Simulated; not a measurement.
# Property card for BaTiO$_{3}$

BaTiO3:
```
CELL_PARAMETERS angstrom
      3.99442     0.00000     0.00000
      0.00000     3.99442     0.00000
      0.00000     0.00000     3.99442
ATOMIC_POSITIONS crystal
  Ba 0.50000 0.50000 0.50000
  Ti 0.00000 0.00000 0.00000
  O  0.50000 0.00000 0.00000
  O  0.00000 0.50000 0.00000
  O  0.00000 0.00000 0.50000
```

Space group Pm-3m (No. 221), cubic perovskite; conventional cell a = b = c = 3.994 Å, α = β = γ = 90.00°.

Method: DFT-r²SCAN with PAW potentials. The cell and atoms are relaxed at this level. Other levels are named where they apply.

**Cell and energy**

Volume per atom: 12.75 Å³
Density: 6.08 g/cm³
Formation energy from the elements (no fitted shifts): -3.37 eV/atom

**Electronic structure**

- Band gap = 2.18 eV (indirect)
- Valence-band maximum = at R
- Conduction-band minimum = at Γ
- Smallest direct gap on the standard path = 2.28 eV
- Electron effective mass, band 1 of 3 at the edge = 8.1 along [100], 0.97 along [110], 0.75 along [111] (mₑ)
- Electron effective mass, band 2 of 3 at the edge = 0.44 along [100], 0.72 along [110], 0.59 along [111] (mₑ)
- Electron effective mass, band 3 of 3 at the edge = 0.44 along [100], 0.44 along [110], 0.59 along [111] (mₑ)
- Electron effective mass with spin–orbit coupling, band 1 of 2 at the edge = 1.2 along [100], 0.84 along [110], 0.69 along [111] (mₑ)
- Electron effective mass with spin–orbit coupling, band 2 of 2 at the edge = 0.44 along [100], 0.51 along [110], 0.59 along [111] (mₑ)
- HSE06 gap on the r²SCAN cell = 3.21 eV
- Gap with spin–orbit coupling = 2.16 eV

**Mechanics**

- Bulk modulus (Birch–Murnaghan fit) = 181 GPa
- Pressure derivative B′ = 4.5
- Elastic constants (relaxed ions, GPa) = C11 = 315, C12 = 114, C44 = 133
- Mechanical stability = stable (all eigenvalues of C positive)
- Hill bulk and shear moduli = 181 and 119 GPa
- Young's modulus = 292 GPa
- Poisson's ratio = 0.23
- Debye temperature from the elastic constants = 624 K

**Dielectric response**

- Electronic dielectric constant ε∞ (DFPT) = 6.04
- Born charges (a third of the trace) = Ba +2.74, Ti +7.21, O -3.32 e

**Phonons**

- Highest zone-centre frequency (without LO–TO term): 472 cm^-1
- Zone-centre stability: unstable, softest mode 226i cm⁻¹
- Dynamical stability on the path: unstable, down to 227i cm⁻¹

**Charges**

* **Bader charges**: Ba +1.57, Ti +2.32, O -1.30 e

Measured values beside these (the calculation is for a static lattice, so differences also hold thermal and zero-point effects unless the basis says static lattice):

| quantity | measured | r²SCAN | basis and source |
|---|---|---|---|
| gap (eV) | 3.20 | 2.18 (2.16 with spin–orbit coupling); HSE06 3.21 | temperature not stated; as given in Yu-ichiro Matsushita, Kazuma Nakamura, Atsushi Oshiyama, Physical Review B (2011), arXiv:1104.2769 |
| a (Å) | 4.001 | 3.994 | high temperature; as given in Yubo Zhang, Jianwei Sun, John P. Perdew et al., Physical review. B. (2017), arXiv:1702.04817 |
| B₀ (GPa) | 162 | 181 | temperature not stated; as given in Yu-ichiro Matsushita, Kazuma Nakamura, Atsushi Oshiyama, Physical Review B (2011), arXiv:1104.2769 |
| ε∞ | 5.40 | 6.04 | temperature not stated; as given in arXiv:cond-mat/9706294 |

This is a known high-temperature phase of the composition, computed here at zero pressure and temperature. The cell was relaxed with r²SCAN under the symmetry of its start. The run is not spin-polarised. The references are the lowest solids computed at this level, not always the standard phases (solids in place of the gases). Spin–orbit coupling is left out wherever it is not named.

Potentials: the earlier of the program's two PAW sets. The files were generated under PBE; for other functionals the program regenerates the frozen cores, and for LDA and PBEsol the local potential too.
